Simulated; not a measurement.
# SiCF+ (triplet): correlated methods under varied settings, part 2 of 2

Gaussian basis; the settings change from run to run. The steps go on from the part before.

## 8. CCSD(T) on UHF/6-31++G**

The input, in.yaml:

```yaml
crystal:
  periodic: [false, false, false]
  atoms:
    - {symbol: F, position_ang: [0.000000, -0.229980, 1.548266]}
    - {symbol: C, position_ang: [0.000000, 0.558036, 0.515839]}
    - {symbol: Si, position_ang: [0.000000, -0.083073, -1.267920]}
basis:
  gaussian: {orbitals: "6-31++G**"}
total_charge: 1
magnetization: {spin_polarized: true, initial_magnetization: 2}
correlation: {method: ccsd_t, electrons: valence}
output: {forces: true}
```

Run with:

```console
> dft run in.yaml --threads 1 --pin off --events-out ev --progress --plain --max-ram 2393MiB
```

The program printed:

```text
Functional definition: HF
  name "HF"
  cite "Fock, Z. Phys. 61, 126 (1930) doi:10.1007/BF01340294"
  parent pbe
  exchange = exact_x
  correlation = 0
508 factors; integrals over basis functions are off by at most 1.0e-3 eV
mean field evaluation 1: about -11578.3897 eV, gradient 3.9e1 eV
mean field evaluation 2: about -11578.4416 eV, gradient 3.9e1 eV
mean field evaluation 4: about -11585.9608 eV, gradient 4.3e0 eV
mean field evaluation 8: about -11586.4467 eV, gradient 7.7e-1 eV
mean field evaluation 16: about -11586.4839 eV, gradient 4.3e-4 eV
mean field evaluation 32: about -11586.4833 eV, gradient 1.4e-1 eV
mean field evaluation 64: about -11584.5720 eV, gradient 2.1e-1 eV
mean field evaluation 96: about -11583.5253 eV, gradient 5.4e0 eV
mean field evaluation 128: about -11583.5488 eV, gradient 8.9e-1 eV
mean field evaluation 160: about -11583.1825 eV, gradient 5.8e0 eV
mean field evaluation 192: about -11584.5721 eV, gradient 1.3e-1 eV
mean field evaluation 224: about -11583.5943 eV, gradient 1.6e-4 eV
mean field evaluation 256: about -11578.9187 eV, gradient 6.0e-1 eV
mean field -11586.48392586 eV, -425.7954306745 hartree, gradient 7.2e-6 eV, S^2 2.168257; 8 other end points of the search recorded, 0 dependent functions left out
determinant -11586.48392586 eV, -425.7954306745 hartree, with singles and doubles -11595.81908219 eV, -426.1384913419 hartree
determinant -11584.57325370 eV, -425.7252147677 hartree, with singles and doubles -11593.88878134 eV, -426.0675540941 hartree
determinant -11584.06833533 eV, -425.7066593599 hartree, with singles and doubles -11593.39464684 eV, -426.0493949863 hartree
determinant -11583.59433855 eV, -425.6892402996 hartree, with singles and doubles -11592.77223473 eV, -426.0265217630 hartree
determinant -11583.10995187 eV, -425.6714394174 hartree, with singles and doubles -11591.98230383 eV, -425.9974923379 hartree
7 core orbitals not correlated: weight in the atoms' cores, before any rotation towards them, 1.000 or more for the frozen orbitals, at most 0.000 for the correlated occupied ones
reference -11586.48392586 eV, -425.7954306745 hartree; 8, 6 occupied and 46, 48 virtual orbitals, 508 factors
second order -8.48056016 eV of doubles, -0.00000000 eV of singles
cycle   1  -9.33133440 eV  change   -1.5e-1 eV  update   2.3e-2
cycle   2  -9.35431575 eV  change   -2.3e-2 eV  update   7.0e-3
cycle   3  -9.35606200 eV  change   -1.7e-3 eV  update   4.2e-3
cycle   4  -9.36079034 eV  change   -4.7e-3 eV  update   2.4e-3
cycle   5  -9.36335124 eV  change   -2.6e-3 eV  update   1.5e-3
cycle   6  -9.36546614 eV  change   -2.1e-3 eV  update   8.2e-4
cycle   7  -9.36640053 eV  change   -9.3e-4 eV  update   3.8e-4
cycle   8  -9.36657643 eV  change   -1.8e-4 eV  update   2.1e-4
cycle   9  -9.36663592 eV  change   -5.9e-5 eV  update   1.3e-4
cycle  10  -9.36661347 eV  change    2.2e-5 eV  update   9.0e-5
cycle  11  -9.36659101 eV  change    2.2e-5 eV  update   5.5e-5
cycle  12  -9.36657444 eV  change    1.7e-5 eV  update   2.5e-5
cycle  13  -9.36658182 eV  change   -7.4e-6 eV  update   1.1e-5
cycle  14  -9.36658051 eV  change    1.3e-6 eV  update   5.0e-6
cycle  15  -9.36658304 eV  change   -2.5e-6 eV  update   2.3e-6
cycle  16  -9.36658371 eV  change   -6.6e-7 eV  update   1.2e-6
cycle  17  -9.36658454 eV  change   -8.4e-7 eV  update   6.6e-7
perturbative correction -0.33954585 eV, -0.0124780799 hartree
the calculation of the forces begins
Total energy: -11596.19005626 eV, -426.1521243875 hartree
Atom 0 at     0.000000    -0.229980     1.548266 Å, force     0.000000     0.948378    -0.206126 eV/Å
Atom 1 at     0.000000     0.558036     0.515839 Å, force    -0.000000    -1.524288    -0.122345 eV/Å
Atom 2 at     0.000000    -0.083073    -1.267920 Å, force     0.000000     0.575910     0.328471 eV/Å
Dipole moment:    -0.000000    -0.023717    -0.786391 e Å
```

It took 17 s on 1 thread of Arm Neoverse V1, shared host; peak memory 0.26 GiB.

From the report: ⟨S²⟩ of the determinant 2.168 (pure triplet: 2.00); correlation -9.7061 eV; T1 0.046; largest double amplitude 0.07.

## 9. CCSD on ROHF/cc-pVDZ

The input, in.yaml:

```yaml
crystal:
  periodic: [false, false, false]
  atoms:
    - {symbol: F, position_ang: [0.000000, -0.229980, 1.548266]}
    - {symbol: C, position_ang: [0.000000, 0.558036, 0.515839]}
    - {symbol: Si, position_ang: [0.000000, -0.083073, -1.267920]}
basis:
  gaussian: {orbitals: cc-pVDZ}
total_charge: 1
magnetization: {spin_polarized: false, initial_magnetization: 2}
correlation: {method: ccsd, electrons: outside_noble_gas}
accuracy: high
scf: {lower_state_search: off}
output: {forces: true}
```

Launched as before.

The program printed:

```text
Functional definition: HF
  name "HF"
  cite "Fock, Z. Phys. 61, 126 (1930) doi:10.1007/BF01340294"
  parent pbe
  exchange = exact_x
  correlation = 0
these checks for a lower state are left out or cut short: starts, cluster_reference, orbital_swaps, neighbouring_geometries, increment
927 factors; integrals over basis functions are off by at most 3.7e-9 eV
mean field evaluation 1: about -11579.9595 eV, gradient 4.8e1 eV
mean field evaluation 2: about -11579.9663 eV, gradient 4.8e1 eV
mean field evaluation 4: about -11586.1679 eV, gradient 4.4e0 eV
mean field evaluation 8: about -11586.7429 eV, gradient 3.9e-1 eV
mean field evaluation 16: about -11586.7467 eV, gradient 3.8e-8 eV
mean field -11586.74674975 eV, -425.8050892742 hartree, gradient 1.4e-8 eV, S^2 2.000000; 0 other end points of the search recorded, 0 dependent functions left out
7 core orbitals not correlated: weight in the atoms' cores, before any rotation towards them, 1.000 or more for the frozen orbitals, at most 0.000 for the correlated occupied ones
reference -11586.74674975 eV, -425.8050892742 hartree; 8, 6 occupied and 31, 33 virtual orbitals, 927 factors
second order -9.03669337 eV of doubles, -0.08926157 eV of singles
cycle   1  -9.44106738 eV  change   -3.1e-1 eV  update   1.1e-1
cycle   2  -9.82866450 eV  change   -3.9e-1 eV  update   4.7e-2
cycle   3  -9.98778359 eV  change   -1.6e-1 eV  update   3.7e-2
cycle   4  -9.99973738 eV  change   -1.2e-2 eV  update   1.9e-2
cycle   5  -10.01457350 eV  change   -1.5e-2 eV  update   1.3e-2
cycle   6  -10.02806686 eV  change   -1.3e-2 eV  update   6.8e-3
cycle   7  -10.03010048 eV  change   -2.0e-3 eV  update   3.7e-3
cycle   8  -10.03052506 eV  change   -4.2e-4 eV  update   2.1e-3
cycle   9  -10.03155165 eV  change   -1.0e-3 eV  update   1.2e-3
cycle  10  -10.03134126 eV  change    2.1e-4 eV  update   6.2e-4
cycle  11  -10.03154812 eV  change   -2.1e-4 eV  update   3.6e-4
cycle  12  -10.03170827 eV  change   -1.6e-4 eV  update   1.6e-4
cycle  13  -10.03170837 eV  change   -1.0e-7 eV  update   8.1e-5
cycle  14  -10.03172828 eV  change   -2.0e-5 eV  update   3.8e-5
cycle  15  -10.03173454 eV  change   -6.3e-6 eV  update   1.8e-5
cycle  16  -10.03173034 eV  change    4.2e-6 eV  update   9.4e-6
cycle  17  -10.03173069 eV  change   -3.5e-7 eV  update   5.5e-6
cycle  18  -10.03173119 eV  change   -5.0e-7 eV  update   3.4e-6
cycle  19  -10.03173290 eV  change   -1.7e-6 eV  update   1.8e-6
cycle  20  -10.03173465 eV  change   -1.8e-6 eV  update   1.1e-6
cycle  21  -10.03173629 eV  change   -1.6e-6 eV  update   6.6e-7
cycle  22  -10.03173691 eV  change   -6.2e-7 eV  update   3.4e-7
cycle  23  -10.03173705 eV  change   -1.4e-7 eV  update   1.7e-7
cycle  24  -10.03173706 eV  change   -1.2e-8 eV  update   9.3e-8
cycle  25  -10.03173705 eV  change    6.9e-9 eV  update   4.7e-8
cycle  26  -10.03173700 eV  change    5.5e-8 eV  update   1.1e-7
cycle  27  -10.03173706 eV  change   -6.3e-8 eV  update   4.7e-8
cycle  28  -10.03173706 eV  change    4.6e-9 eV  update   2.1e-8
cycle  29  -10.03173707 eV  change   -1.2e-8 eV  update   1.2e-8
cycle  30  -10.03173707 eV  change   -2.6e-9 eV  update   6.1e-9
cycle  31  -10.03173707 eV  change   -1.4e-9 eV  update   2.9e-9
cycle  32  -10.03173707 eV  change   -1.4e-9 eV  update   1.4e-9
cycle  33  -10.03173708 eV  change  -6.2e-10 eV  update  7.9e-10
the calculation of the forces begins
Total energy: -11596.77848682 eV, -426.1737488120 hartree
Atom 0 at     0.000000    -0.229980     1.548266 Å, force     0.000000     1.324172    -0.662761 eV/Å
Atom 1 at     0.000000     0.558036     0.515839 Å, force    -0.000000    -1.853840     0.506852 eV/Å
Atom 2 at     0.000000    -0.083073    -1.267920 Å, force     0.000000     0.529668     0.155909 eV/Å
Dipole moment:    -0.000000    -0.011994    -0.772763 e Å
Checks for a lower state left out: starts, cluster_reference, orbital_swaps, neighbouring_geometries, increment
```

It took 10 s on 1 thread of Arm Neoverse V1, shared host.

From the report: correlation -10.0317 eV; T1 0.050; largest double amplitude 0.07.

## 10. NEVPT2(6,4)/cc-pVDZ

The input, in.yaml:

```yaml
crystal:
  periodic: [false, false, false]
  atoms:
    - {symbol: F, position_ang: [0.000000, -0.229980, 1.548266]}
    - {symbol: C, position_ang: [0.000000, 0.558036, 0.515839]}
    - {symbol: Si, position_ang: [0.000000, -0.083073, -1.267920]}
basis:
  gaussian: {orbitals: cc-pVDZ, fitting: {mean_field: def2-universal-jkfit}}
total_charge: 1
magnetization: {spin_polarized: false, initial_magnetization: 2}
correlation: {method: sc_nevpt2, electrons: outside_noble_gas, active_space: {window: {electrons: 6, orbitals: 4}}}
output: {forces: true}
```

Same command.

The program printed:

```text
Functional definition: HF
  name "HF"
  cite "Fock, Z. Phys. 61, 126 (1930) doi:10.1007/BF01340294"
  parent pbe
  exchange = exact_x
  correlation = 0
280 factors; integrals over basis functions are off by at most 1.8e-1 eV
mean field evaluation 1: about -11579.9669 eV, gradient 4.8e1 eV
mean field evaluation 2: about -11578.6801 eV, gradient 5.1e1 eV
mean field evaluation 4: about -11586.4742 eV, gradient 3.0e0 eV
mean field evaluation 8: about -11586.7439 eV, gradient 2.0e-1 eV
mean field evaluation 16: about -11586.7398 eV, gradient 3.9e-1 eV
mean field evaluation 32: about -11584.8840 eV, gradient 2.1e-2 eV
mean field -11586.74509701 eV, -425.8050285374 hartree, gradient 1.3e-6 eV, S^2 2.000000; 4 other end points of the search recorded, 0 dependent functions left out
reference -11586.74509701 eV, -425.8050285374 hartree; 15, 13 occupied and 31, 33 virtual orbitals, 280 factors
state -11586.77140190 eV, -425.8059952241 hartree
state -11586.77140190 eV, -425.8059952241 hartree; corrected -11595.67706419 eV, -426.1332722769 hartree
the calculation of the forces begins
Total energy: -11595.67706419 eV, -426.1332722769 hartree
Atom 0 at     0.000000    -0.229980     1.548266 Å, force     0.000000     1.372501    -0.810922 eV/Å
Atom 1 at     0.000000     0.558036     0.515839 Å, force    -0.000001    -1.916943     0.509625 eV/Å
Atom 2 at     0.000000    -0.083073    -1.267920 Å, force     0.000000     0.544441     0.301297 eV/Å
Dipole moment:     0.000000    -0.036588    -0.749410 e Å
```

It took 1.8 s on 1 thread of Arm Neoverse V1, shared host.

From the report: 8 determinants; active occupations 2.00, 2.00, 1.00, 1.00.

## 11. The runs in one table

Where basis and cores are those of an earlier RCCSDT(Q)/cc-pVDZ run (-11597.1923 eV), and the state is the same kind, the miss against it is given.

| level | correlated | functions | energy (eV) | from RCCSDT(Q) (meV) | time |
| --- | --- | --- | --- | --- | --- |
| BCCD(T) on UHF/6-31G | outside noble gas | 31 | -11591.0249 |  | 2.2 s |
| CCSD(T) on UHF/def2-SVP | outside noble gas | 46 | -11591.0826 |  | 6 s |
| CASSCF(2,8)/6-31G |  | 31 | -11584.3995 |  | 4.4 s |
| CASSCF(4,4)/def2-SVP (lowest root of an average) |  | 46 | -11581.0938 |  | 2.1 s |
| BCCD on ROHF/cc-pVDZ | outside noble gas | 46 | -11596.7219 | 470.4 | 8.5 s |
| CCSD(T) on ROHF/def2-SVP | outside noble gas | 46 | -11591.0860 |  | 4.8 s |
| CCSD(T) on UHF/6-31++G** | valence | 61 | -11596.1901 |  | 17 s |
| CCSD on ROHF/cc-pVDZ | outside noble gas | 46 | -11596.7785 | 413.8 | 10 s |
| NEVPT2(6,4)/cc-pVDZ | outside noble gas | 46 | -11595.6771 | 1515.2 | 1.8 s |

## 12. What came out

The summary covers parts 1 to 2.

```
quantity                           value
    runs                               9
quickest      NEVPT2(6,4)/cc-pVDZ, 1.8 s
 slowest  CCSD(T) on UHF/6-31++G**, 17 s
```

**Reading.** Total energies in different bases, with other cores or another treatment of relativity can't be set against each other. CCSD(T) on UHF/6-31++G** took 10 times as long as NEVPT2(6,4)/cc-pVDZ; the jobs differ in more than the method. Among the correlated runs with a miss given, it spans +414 to +1515 meV.
